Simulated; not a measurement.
# Ba2CuClO2 (R-3m)

Method: DFT r2SCAN, scalar-relativistic, plane waves, PAW.

Plane waves to 500 eV, a k mesh through Γ of 6×6×6 on the computed 6-atom cell and Gaussian smearing (0.02 eV); no spin polarisation.

The structure is relaxed at this level of theory with its symmetry kept. Whether it is the stable form of this composition wasn't checked.

Symmetry: R-3m, No. 166, trigonal system. Conventional cell: a = 4.282 Å, b = 4.282 Å, c = 28.391 Å, α = 90.00°, β = 90.00°, γ = 120.00°. Ba (site symmetry 3m) has 3 O at 2.57 Å as nearest neighbours. Around Cu (site symmetry -3m) lie 2 O at 1.79 Å. Cl (site symmetry -3m) is surrounded by 6 Ba at 3.34 Å. Around O (site symmetry 3m) lie 1 Cu at 1.79 Å.

* Volume per atom: 25.05 Å³
* Formation energy from the elements' standard states (uncorrected): -2.356 eV/atom
* Generalised Kohn–Sham band gap: 2.60 eV, direct at L
* Löwdin character of the top 1 eV of the valence band: Cu 3d 57 %, O 2p 32 %
* Electron masses at the edge by Cartesian direction of the standard setting (m_e; degenerate bands sorted by energy; no spin-orbit coupling): x: 1.1; y: 0.64; z: 3.0
* Hole masses at the edge by Cartesian direction of the standard setting (m_e; degenerate bands sorted by energy; no spin-orbit coupling): x: 10; y: 2.7; z: 16
* Bulk modulus: 47 GPa
* Its pressure derivative: 4.9
* Bader charges (e): Ba (2 in the cell) 1.54, Cu (1 in the cell) 0.42, Cl (1 in the cell) -0.84, O (2 in the cell) -1.34

Spin-orbit coupling is left out, which matters for the bands of heavy elements.

A ferromagnetic start lost its moments in a first run, so spin was left out; other magnetic orders weren't tried.

Cost: 8 runs of about 15 core-minutes in all, on Arm Neoverse V1 (shared hosts).